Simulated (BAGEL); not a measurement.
# C3H6Cl2 (2,2-dichloropropane) at PBE0/6-31G(d) (density fitting with cc-pvqz-jkfit, spherical functions)

Aim: the energy change on altering one bond length of C3H6Cl2 (2,2-dichloropropane) at PBE0/6-31G* (density fitting with cc-pvqz-jkfit, spherical functions), from 2 runs. 

The results are computed with BAGEL 1.2.2.

**What was measured.**

NIST CCCBDB quotes, for the gas: dipole moment 2.27 D.

How close the calculation comes is told below.

## Step 1: Starting point

The species is C3H6Cl2 (11 atoms), meant as a singlet with charge 0. As SMILES, `CC(C)(Cl)Cl`. Geometry: relaxed at PBE0-D4/def2-TZVP.

Bond lengths: C1–C2 1.510 Å, C2–C3 1.510 Å, C2–Cl4 1.794 Å, C2–Cl5 1.794 Å, C1–H6 1.092 Å, C1–H7 1.092 Å, C1–H8 1.089 Å, C3–H9 1.092 Å, C3–H10 1.089 Å, C3–H11 1.092 Å. Some angles: C1–C2–C3 113.5°, C1–C2–Cl4 108.8°, C1–C2–Cl5 108.7°, C3–C2–Cl4 108.8°, C3–C2–Cl5 108.7°, Cl4–C2–Cl5 108.2°, C2–C1–H6 109.5°, C2–C1–H7 109.4°, C2–C1–H8 110.7°, C2–C3–H9 109.5°.

## Step 2: The energy at PBE0/6-31G(d) (density fitting with cc-pvqz-jkfit, spherical functions)

The input, job.json:

```json
{ "bagel": [

{
  "title": "molecule",
  "basis": "6-31gs.json",
  "df_basis": "cc-pvqz-jkfit",
  "angstrom": true,
  "geometry": [
    { "atom": "C", "xyz": [      -1.204520,      -0.035950,       0.484710 ] },
    { "atom": "C", "xyz": [      -0.059920,       0.246140,      -0.458770 ] },
    { "atom": "C", "xyz": [       1.273910,      -0.249140,       0.046600 ] },
    { "atom": "Cl", "xyz": [      -0.405940,      -0.536490,      -2.035410 ] },
    { "atom": "Cl", "xyz": [       0.045520,       2.017200,      -0.724120 ] },
    { "atom": "H", "xyz": [      -1.013840,       0.450450,       1.443220 ] },
    { "atom": "H", "xyz": [      -1.290230,      -1.113030,       0.640430 ] },
    { "atom": "H", "xyz": [      -2.141880,       0.339210,       0.076780 ] },
    { "atom": "H", "xyz": [       1.504280,       0.233890,       0.998070 ] },
    { "atom": "H", "xyz": [       2.064790,      -0.022680,      -0.666860 ] },
    { "atom": "H", "xyz": [       1.227840,      -1.329620,       0.195360 ] }
  ]
},

{
  "title": "ks",
  "xc_func": "pbe0"
},

{
  "title": "print",
  "file": "orbitals.molden",
  "orbitals": true
}

]}
```

The basis set 6-31G* is read from a file made from the Basis Set Exchange's data (not shown).

The run is started by

```bash
BAGEL_NUM_THREADS=1 BAGEL job.json > job.out
```

Log:

```text
* using 1 threads per process

  ===============================================================
  ===============================================================

  *** Geometry ***

  { "atom" : "C", "xyz" : [     -2.276213,     -0.067936,      0.915969 ] },
  { "atom" : "C", "xyz" : [     -0.113232,      0.465137,     -0.866950 ] },
  { "atom" : "C", "xyz" : [      2.407341,     -0.470806,      0.088061 ] },
  { "atom" : "Cl", "xyz" : [     -0.767115,     -1.013819,     -3.846367 ] },
  { "atom" : "Cl", "xyz" : [      0.086020,      3.811956,     -1.368388 ] },
  { "atom" : "H", "xyz" : [     -1.915880,      0.851227,      2.727291 ] },
  { "atom" : "H", "xyz" : [     -2.438181,     -2.103322,      1.210237 ] },
  { "atom" : "H", "xyz" : [     -4.047567,      0.641014,      0.145093 ] },
  { "atom" : "H", "xyz" : [      2.842677,      0.441988,      1.886079 ] },
  { "atom" : "H", "xyz" : [      3.901888,     -0.042859,     -1.260183 ] },
  { "atom" : "H", "xyz" : [      2.320281,     -2.512618,      0.369177 ] },

  Number of auxiliary basis functions:      920

  Since a DF basis is specified, we compute 2- and 3-index integrals:
    o Being stored without compression. Storage requirement is 0.060 GB

  Number of basis functions:       90
  Number of electrons      :       58

    * METHOD: MOLECULE                             1.85

  *** Kohn-Sham DFT ***

    * Removing 23994 points whose weight is below 1.00e-10
    * Grid points: 139972

  === Nuclear Repulsion ===
   296.6812934908

       - DIIS with orbital gradients will be used.

  === KS iteration (pbe0 / 6-31gs.json) ===
      0       -980.06976580          0.12923467           1.10
      1       -971.90469625          0.15539575           1.23
      2       -971.88372404          0.13237586           1.17
      3      -1014.49444103          0.12538122           1.05
      4      -1036.03626024          0.04958194           1.04
      5      -1037.73516070          0.01290768           1.11
      6      -1037.82512533          0.00615781           1.15
      7      -1037.84830606          0.00258366           1.30
      8      -1037.85180697          0.00032069           1.30
      9      -1037.85191426          0.00007718           1.26
     10      -1037.85191959          0.00002979           1.26
     11      -1037.85192027          0.00000403           1.03
     12      -1037.85192029          0.00000131           1.07
     13      -1037.85192029          0.00000031           1.08
     14      -1037.85192029          0.00000006           1.06
     15      -1037.85192029          0.00000002           1.00
     16      -1037.85192029          0.00000002           1.07
     17      -1037.85192029          0.00000000           1.09
    * SCF iteration converged.

    * Permanent dipole moment:
           (   -0.109850,     0.451313,    -0.840984) a.u.

    * METHOD: KS                                  21.94

    * METHOD: PRINT                                0.02

  ===============================================================
```

Run time: 24 s. Hardware: 1 thread of Intel Xeon Platinum 8259CL at 2.50GHz (Skylake/Cascade Lake), shared host; peak memory 0.65 GiB.

## Step 3: The distorted shape, same level

The input, calc.json:

```json
{ "bagel": [

{
  "title": "molecule",
  "basis": "6-31gs.json",
  "df_basis": "cc-pvqz-jkfit",
  "angstrom": true,
  "geometry": [
    { "atom": "C", "xyz": [      -0.735852,      -0.223525,       0.688670 ] },
    { "atom": "C", "xyz": [       0.408748,       0.058565,      -0.254810 ] },
    { "atom": "C", "xyz": [       1.742578,      -0.436715,       0.250560 ] },
    { "atom": "Cl", "xyz": [       0.062728,      -0.724065,      -1.831450 ] },
    { "atom": "Cl", "xyz": [       0.514188,       1.829625,      -0.520160 ] },
    { "atom": "H", "xyz": [      -0.545172,       0.262875,       1.647180 ] },
    { "atom": "H", "xyz": [      -0.821562,      -1.300605,       0.844390 ] },
    { "atom": "H", "xyz": [      -2.141880,       0.339210,       0.076780 ] },
    { "atom": "H", "xyz": [       1.972948,       0.046315,       1.202030 ] },
    { "atom": "H", "xyz": [       2.533458,      -0.210255,      -0.462900 ] },
    { "atom": "H", "xyz": [       1.696508,      -1.517195,       0.399320 ] }
  ]
},

{ "title": "ks", "xc_func": "pbe0" },

{ "title": "print", "file": "orbitals.molden", "orbitals": true }

]}
```

The basis set 6-31G* is read from a file made from the Basis Set Exchange's data (not shown).

The run is started by

```bash
BAGEL_NUM_THREADS=1 BAGEL calc.json > calc.out
```

Log:

```text
* using 1 threads per process

  ===============================================================
  ===============================================================

  *** Geometry ***

  { "atom" : "C", "xyz" : [     -1.390559,     -0.422401,      1.301398 ] },
  { "atom" : "C", "xyz" : [      0.772422,      0.110672,     -0.481521 ] },
  { "atom" : "C", "xyz" : [      3.292995,     -0.825272,      0.473490 ] },
  { "atom" : "Cl", "xyz" : [      0.118539,     -1.368285,     -3.460939 ] },
  { "atom" : "Cl", "xyz" : [      0.971674,      3.457490,     -0.982960 ] },
  { "atom" : "H", "xyz" : [     -1.030226,      0.496762,      3.112719 ] },
  { "atom" : "H", "xyz" : [     -1.552527,     -2.457787,      1.595666 ] },
  { "atom" : "H", "xyz" : [     -4.047567,      0.641014,      0.145093 ] },
  { "atom" : "H", "xyz" : [      3.728331,      0.087523,      2.271507 ] },
  { "atom" : "H", "xyz" : [      4.787542,     -0.397324,     -0.874754 ] },
  { "atom" : "H", "xyz" : [      3.205935,     -2.867083,      0.754605 ] },

  Number of auxiliary basis functions:      920

  Since a DF basis is specified, we compute 2- and 3-index integrals:
    o Being stored without compression. Storage requirement is 0.060 GB

  Number of basis functions:       90
  Number of electrons      :       58

    * METHOD: MOLECULE                             1.63

  *** Kohn-Sham DFT ***

    * Removing 23447 points whose weight is below 1.00e-10
    * Grid points: 140519

  === Nuclear Repulsion ===
   294.7063737007

       - DIIS with orbital gradients will be used.

  === KS iteration (pbe0 / 6-31gs.json) ===
      0       -980.57910960          0.12839715           1.16
      1       -971.35714929          0.15439102           0.94
      2       -972.58001728          0.13107249           0.93
      3      -1014.10534100          0.12790170           0.93
      4      -1035.59002680          0.05191114           1.03
      5      -1037.52631063          0.01815116           0.94
      6      -1037.72537778          0.00842179           0.95
      7      -1037.76867764          0.00318523           0.97
      8      -1037.77399565          0.00049953           0.98
      9      -1037.77417411          0.00016327           0.92
     10      -1037.77418937          0.00007106           0.94
     11      -1037.77419233          0.00000778           0.96
     12      -1037.77419237          0.00000392           1.11
     13      -1037.77419238          0.00000196           1.16
     14      -1037.77419238          0.00000052           1.10
     15      -1037.77419238          0.00000017           1.11
     16      -1037.77419238          0.00000003           1.09
     17      -1037.77419238          0.00000001           1.11
     18      -1037.77419238          0.00000000           1.26
    * SCF iteration converged.

    * Permanent dipole moment:
           (   -0.257131,     0.484929,    -0.855755) a.u.

    * METHOD: KS                                  21.16

    * METHOD: PRINT                                0.03

  ===============================================================
```

Wall time 23 s (1 thread of Intel Xeon Platinum 8259CL at 2.50GHz (Skylake/Cascade Lake), shared host); peak memory 0.65 GiB.

## Step 4: Summary of results

At PBE0/6-31G* (density fitting with cc-pvqz-jkfit, spherical functions):

| quantity | value |
| --- | --- |
| first shape: total energy | -1037.85192 Eh |
| first shape: dipole moment | 2.44 D |
| first shape: HOMO energy | -8.38 eV |
| first shape: LUMO energy | 0.24 eV |
| first shape: HOMO–LUMO gap | 8.61 eV |
| distorted shape: total energy | -1037.77419 Eh |
| distorted shape: dipole moment | 2.58 D |
| distorted shape: HOMO energy | -8.38 eV |
| distorted shape: LUMO energy | -0.53 eV |
| distorted shape: HOMO–LUMO gap | 7.85 eV |
| energy change with the C1–H8 bond stretched from 1.089 to 1.633 Å | 2.115 eV |

In words: With the C1–H8 bond stretched from 1.089 to 1.633 Å the energy rises by 2.12 eV (49 kcal/mol). The first shape isn't relaxed at this level, so the change isn't measured from a minimum. Experiment gives 2.27 D for the dipole moment (NIST CCCBDB), so the computed value is 0.17 D (8 %) too high.
